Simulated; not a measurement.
Pd (fcc (Cu type)): measured values beside static-lattice DFT from the program (plane waves, PAW), each functional on its own relaxed cell.

Basis and source of the measured values:
- a, V: static lattice; 0 K; static lattice: zero-point anharmonic expansion removed; as given in Daniel Mejia-Rodriguez, S. B. Trickey, Physical review. B. (2018), arXiv:1807.09216
- B₀: static lattice; 0 K; zero-point energy and finite temperature contributions removed; as given in Vázquez-Parga, Fernández-Martínez, Viñes, J. Chem. Theory Comput. (2023), doi:10.1021/acs.jctc.3c00612
- C11, C12, C44: 0 K or low temperature; 0 K; extrapolated to 0 K; zero-point effects included; as given in Cristiano Malica, Andrea Dal Corso, Journal of Physics Condensed Matter (2021), arXiv:2109.00459

| quantity | measured | LDA | PBE | PBE+D3(BJ) | PBEsol | r²SCAN | r²SCAN+D4 |
|---|---|---|---|---|---|---|---|
| a (Å) | 3.876 | 3.839 | 3.942 | 3.889 | 3.875 | 3.907 | … |
| V (Å³/atom) | 14.56 | 14.14 | 15.32 | 14.71 | 14.55 | 14.91 | … |
| B₀ (GPa) | 195 | 227 | 168 | 193 | 204 | 185 | … |
| C11 (GPa) | 234 | 275 | 204 | 236 | 249 | 218 | … |
| C12 (GPa) | 176 | 204 | 151 | 173 | 183 | 169 | … |
| C44 (GPa) | 71.2 | 92.6 | 73.4 | 87.4 | 87.3 | 73.8 | … |

Problem. What belongs in the gaps?

Solution. 
- a (Å), r²SCAN+D4: 3.896
- V (Å³/atom), r²SCAN+D4: 14.79
- B₀ (GPa), r²SCAN+D4: 192
- C11 (GPa), r²SCAN+D4: 226
- C12 (GPa), r²SCAN+D4: 175
- C44 (GPa), r²SCAN+D4: 76.9

Errors where the measurement is reduced to the static lattice: a: LDA -1.0 %, PBE 1.7 %, PBE+D3(BJ) 0.3 %, PBEsol 0.0 %, r²SCAN 0.8 %, r²SCAN+D4 0.5 %; V: LDA -2.8 %, PBE 5.2 %, PBE+D3(BJ) 1.0 %, PBEsol -0.1 %, r²SCAN 2.4 %, r²SCAN+D4 1.6 %; B₀: LDA 16.4 %, PBE -13.8 %, PBE+D3(BJ) -1.0 %, PBEsol 4.6 %, r²SCAN -5.1 %, r²SCAN+D4 -2.0 %.

The measured C11, C12 and C44 are extrapolated to 0 K, so their differences from the calculations also hold zero-point effects, which the calculations leave out.

All cells were relaxed under the symmetry of their starts (and spin orders); stability against distortions was not tested throughout. Rows with no word on spin ran without spin polarisation. Spin–orbit coupling is left out wherever it is not named.

Potentials: the later of the program's two PAW sets.

The program is a plane-wave DFT code.
